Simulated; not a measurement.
P:
```
CELL_PARAMETERS angstrom
      1.65586    -5.08619     0.00000
      1.65586     5.08619     0.00000
      0.00000     0.00000     4.11948
ATOMIC_POSITIONS crystal
  P  0.39353 0.60647 0.57068
  P  0.60647 0.39353 0.42932
  P  0.89353 0.10647 0.92932
  P  0.10647 0.89353 0.07068
```

Relaxed with LDA.

Task: Which orbitals make up the states near the Fermi level in LDA (plane waves, PAW)?

Result: Within 0.5 eV of the Fermi level: P 3p 78 %, P 3s 15 %, outside the projected shells 7 %. Projections are on Löwdin-orthogonalised atomic valence shells; empty p or d shells of many metals are not among them.

Task: Tabulate the density of states.

Result: States/eV per cell of 4 atoms, in 0.25 eV bins, energy from the Fermi level.

```csv
E (eV),total,P 3p,P 3s
-7.85,0.49,0.25,0.24
-7.60,0.47,0.25,0.21
-7.35,0.64,0.44,0.20
-7.10,1.07,0.87,0.19
-6.85,1.14,0.97,0.15
-6.60,1.35,1.19,0.15
-6.35,1.54,1.35,0.17
-6.10,1.57,1.35,0.20
-5.85,2.11,1.82,0.26
-5.60,2.31,2.01,0.27
-5.35,2.39,2.04,0.31
-5.10,2.05,1.73,0.29
-4.85,1.67,1.39,0.25
-4.60,1.68,1.39,0.26
-4.35,1.90,1.63,0.24
-4.10,2.07,1.81,0.22
-3.85,1.98,1.72,0.22
-3.60,2.18,1.91,0.23
-3.35,2.63,2.29,0.28
-3.10,2.15,1.87,0.22
-2.85,1.98,1.72,0.20
-2.60,2.19,1.86,0.26
-2.35,1.98,1.65,0.26
-2.10,2.06,1.67,0.32
-1.85,2.28,1.83,0.38
-1.60,1.97,1.58,0.33
-1.35,1.68,1.35,0.27
-1.10,1.41,1.14,0.22
-0.85,0.76,0.62,0.11
-0.60,0.77,0.62,0.12
-0.35,0.54,0.43,0.08
-0.10,0.16,0.13,0.02
0.15,0.25,0.20,0.04
0.40,0.85,0.65,0.12
0.65,1.15,0.83,0.20
0.90,1.46,1.03,0.23
1.15,1.74,1.20,0.26
1.40,2.33,1.61,0.36
1.65,3.06,2.10,0.43
1.90,2.82,1.99,0.34
2.15,3.17,2.30,0.34
2.40,3.02,2.22,0.28
2.65,2.80,2.01,0.25
2.90,2.65,1.94,0.20
3.15,2.27,1.66,0.18
3.40,2.50,1.76,0.19
3.65,2.70,1.85,0.19
3.90,2.44,1.63,0.17
4.15,2.19,1.44,0.15
4.40,2.16,1.36,0.14
4.65,2.13,1.27,0.12
```

Space group Cmce (black phosphorus). Symmetry was held in the LDA relaxation. A crystal of weakly bound layers computed without a dispersion correction: the cell and the soft elastic constants depend strongly on that. The measured gap is 0.35 eV (temperature not stated; as given in arXiv:1807.05623), which this level misses.

Potentials: the earlier of the program's two PAW sets. The files were generated under PBE; for other functionals the program regenerates the frozen cores, and for LDA and PBEsol the local potential too.
